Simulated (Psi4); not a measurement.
# SO2F2 (sulfuryl fluoride): PBE/6-311+G(d,p)

Aim: the vertical singlet–triplet gap of SO2F2 (sulfuryl fluoride) at PBE/6-311+G**, from 2 runs. 

The calculation is run with Psi4 1.11.

3 further runs of the same task are left out: 3 set aside as unsound or not needed.

**The experiment to reproduce.**

NIST CCCBDB quotes, for the gas: dipole moment 1.12 D.

The runs below are set against these values where they give the same quantity.

### 1 The system as given

SO2F2: 5 atoms, total charge 0, spin state singlet. SMILES: `O=S(=O)(F)F`. The coordinates come from a PBE0-D4/def2-TZVP relaxation.

Bond lengths: O1–S2 1.404 Å, S2–O3 1.404 Å, S2–F4 1.539 Å, S2–F5 1.539 Å. Angles: O1–S2–O3 124.9°, O1–S2–F4 108.1°, O1–S2–F5 108.1°, O3–S2–F4 108.1°, O3–S2–F5 108.1°, F4–S2–F5 95.6°.

### 2 Energy and forces at PBE/6-311+G(d,p)

Contents of f2o2s.py:

```python
import psi4

psi4.set_memory('1600 MB')
psi4.set_num_threads(1)
psi4.set_output_file('psi4.out', False)

mol = psi4.geometry("""
0 1
O     -0.388200    -0.151100     1.421700
S      0.070900    -0.096900     0.095900
O      1.129600    -0.862200    -0.418700
F     -1.140900    -0.267600    -0.837400
F      0.328600     1.377800    -0.261400
symmetry c1
""")

options = {'basis': '6-311+G**', 'reference': 'rks', 'puream': True, 'e_convergence': 1e-09, 'd_convergence': 1e-08, 'scf_type': 'pk', 'dft_radial_points': 99, 'dft_spherical_points': 590}
psi4.set_options(options)

energy_value, wavefunction = psi4.gradient("pbe", return_wfn=True)
psi4.oeprop(wavefunction, "QUADRUPOLE", "LOWDIN_CHARGES", "DIPOLE")
print('gradient / Eh bohr^-1')
print(energy_value.np.round(6))
print(f'energy = {wavefunction.energy():.10f} Eh')
```

Command:

```sh
$ python f2o2s.py
```

psi4.out:

```text
[...]
  Running in c1 symmetry.
[...]
  Nuclear repulsion =  291.836081150759412
[...]
  Multiplicity = 1
[...]
  Nalpha       = 25
  Nbeta        = 25
[...]
    Number of basis functions: 118
[...]
   @RKS iter   1:  -747.47510160718207    9.47123e-01   9.38260e-03 ADIIS/DIIS
[...]
   @RKS iter  13:  -747.87111697445994   -2.95586e-12   1.06921e-09 DIIS
[...]
    Orbital Energies [Eh]
    ---------------------
    Doubly Occupied:
       1A    -88.351945     2A    -24.350065     3A    -24.350047
       4A    -18.816218     5A    -18.816202     6A     -7.962662
       7A     -5.984196     8A     -5.983324     9A     -5.979782
      10A     -1.280053    11A     -1.204112    12A     -1.088440
      13A     -1.026382    14A     -0.680629    15A     -0.605391
      16A     -0.536012    17A     -0.523467    18A     -0.478267
      19A     -0.468139    20A     -0.448799    21A     -0.435372
      22A     -0.398207    23A     -0.384110    24A     -0.346271
      25A     -0.330571
[...]
  @RKS Final Energy:  -747.87111697445994
   => Energetics <=
    Nuclear Repulsion Energy =            291.8360811507594121
    One-Electron Energy =               -1612.6378246797698921
    Two-Electron Energy =                 636.4152326284917081
    DFT Exchange-Correlation Energy =     -63.4846060739410589
    Empirical Dispersion Energy =           0.0000000000000000
    VV10 Nonlocal Energy =                  0.0000000000000000
    Total Energy =                       -747.8711169744599374
[...]
  -Total Gradient:
     Atom            X                  Y                   Z
    ------   -----------------  -----------------  -----------------
       1        0.018523950327     0.001441630847    -0.051392317911
       2       -0.008347418934     0.011403848616    -0.011380053364
       3       -0.041118741379     0.029403891419     0.020915306143
       4        0.039787480466     0.006063762063     0.030479632133
       5       -0.008821898808    -0.048344172709     0.011404192830
[...]
 Multipole Moments:
 ------------------------------------------------------------------------------------
     Multipole            Electronic (a.u.)      Nuclear  (a.u.)        Total (a.u.)
 ------------------------------------------------------------------------------------
 L = 1.  Multiply by 2.5417464519 to convert [e a0] to [Debye]
 Dipole X            :         -0.9129373            0.7479968           -0.1649405
 Dipole Y            :          1.2476662           -1.0223140            0.2253522
 Dipole Z            :         -1.2351242            1.0118444           -0.2232798
 Magnitude           :                                                    0.3575512
 L = 2.  Multiply by 1.3450342976 to convert [e a0^2] to [Debye ang]
 Quadrupole XX       :       -111.8271080           86.3576364          -25.4694717
 Quadrupole XY       :          3.1010400           -2.1868751            0.9141649
[...]
```

Standard output:

```text
gradient / Eh bohr^-1
[[ 0.018524  0.001442 -0.051392]
 [-0.008347  0.011404 -0.01138 ]
 [-0.041119  0.029404  0.020915]
 [ 0.039787  0.006064  0.03048 ]
 [-0.008822 -0.048344  0.011404]]
energy = -747.8711169745 Eh
```

Run time: 24 s. Hardware: 1 thread of AMD EPYC 7B13 (Zen 3), shared host; peak memory 0.69 GiB.

### 3 The triplet

Contents of calc.inp:

```
memory 1600 MB

molecule mol {
  0 3
  O     -0.388200    -0.151100     1.421700
  S      0.070900    -0.096900     0.095900
  O      1.129600    -0.862200    -0.418700
  F     -1.140900    -0.267600    -0.837400
  F      0.328600     1.377800    -0.261400
  units angstrom
  symmetry c1
  no_reorient
  no_com
}

set reference uks
set puream true
set e_convergence 1e-09
set d_convergence 1e-08
set scf_type pk
set dft_radial_points 99
set dft_spherical_points 590
set maxiter 200

E = gradient('pbe/6-311+G**')
```

Command:

```sh
$ psi4 -i calc.inp -o calc.out -n 1
```

calc.out:

```text
[...]
  Running in c1 symmetry.
[...]
  Nuclear repulsion =  291.836081150759412
[...]
  Multiplicity = 3
[...]
  Nalpha       = 26
  Nbeta        = 24
[...]
    Number of basis functions: 118
[...]
   @UKS iter   1:  -747.04811851272041    1.37411e+00   9.84570e-03 DIIS/ADIIS
[...]
   @UKS iter  17:  -747.60260974326252   -1.13687e-12   2.20791e-09 DIIS
[...]
   @S^2 Observed:                2.003537289E+00
[...]
    Orbital Energies [Eh]
    ---------------------
    Alpha Occupied:
       1A    -88.336980     2A    -24.346050     3A    -24.346024
       4A    -18.882871     5A    -18.882856     6A     -7.954065
       7A     -5.974288     8A     -5.973188     9A     -5.973187
      10A     -1.286686    11A     -1.204380    12A     -1.135733
      13A     -1.088180    14A     -0.696167    15A     -0.614133
      16A     -0.582609    17A     -0.557650    18A     -0.491129
      19A     -0.481860    20A     -0.477092    21A     -0.463400
      22A     -0.459232    23A     -0.411240    24A     -0.411143
      25A     -0.393487    26A     -0.089969
    Alpha Virtual:
[...]
  @UKS Final Energy:  -747.60260974326252
   => Energetics <=
    Nuclear Repulsion Energy =            291.8360811507594121
    One-Electron Energy =               -1611.5959686544717897
    Two-Electron Energy =                 635.5985023423988878
    DFT Exchange-Correlation Energy =     -63.4412245819489371
    Empirical Dispersion Energy =           0.0000000000000000
    VV10 Nonlocal Energy =                  0.0000000000000000
    Total Energy =                       -747.6026097432625193
[...]
 Multipole Moments:
 ------------------------------------------------------------------------------------
     Multipole            Electronic (a.u.)      Nuclear  (a.u.)        Total (a.u.)
 ------------------------------------------------------------------------------------
 L = 1.  Multiply by 2.5417464519 to convert [e a0] to [Debye]
 Dipole X            :          0.4644482           -0.4631719            0.0012763
 Dipole Y            :         -0.6350165            0.6330583           -0.0019583
 Dipole Z            :          0.6269451           -0.6251214            0.0018237
 Magnitude           :                                                    0.0029647
[...]
  -Total Gradient:
     Atom            X                  Y                   Z
    ------   -----------------  -----------------  -----------------
       1        0.050284777145     0.016559697715    -0.175492445651
       2        0.009276501285    -0.012732990445     0.012545804911
       3       -0.139581531281     0.105521181797     0.054711075306
       4        0.100604364175     0.013152147622     0.077874767244
       5       -0.020562027570    -0.122529299724     0.030385760899
[...]
```

Run time: 39 s. Hardware: 1 thread of AMD EPYC 7B13 (Zen 3), shared host; peak memory 0.69 GiB.

### 4 Results

At PBE/6-311+G**:

```
                                        quantity          value
                           singlet: total energy  -747.87112 Eh
                          singlet: dipole moment         0.91 D
                            singlet: HOMO energy       -9.00 eV
                            singlet: LUMO energy       -1.76 eV
                          singlet: HOMO–LUMO gap        7.24 eV
               singlet: largest force on an atom     2.813 eV/Å
                           triplet: total energy  -747.60261 Eh
                          triplet: dipole moment         0.01 D
     triplet: HOMO energy (highest over α and β)       -2.45 eV
                                   triplet: ⟨S²⟩          2.004
               triplet: largest force on an atom     9.427 eV/Å
vertical energy of the triplet above the singlet       7.306 eV
```

At this shape the triplet lies 7.31 eV (168 kcal/mol) above the singlet. The largest force (singlet) is 2.81 eV/Å: the shape isn't a stationary point for this species at this level. At PBE/6-311+G**: Experiment gives 1.12 D for the dipole moment (NIST CCCBDB), so the computed value is 0.21 D (19 %) too low.
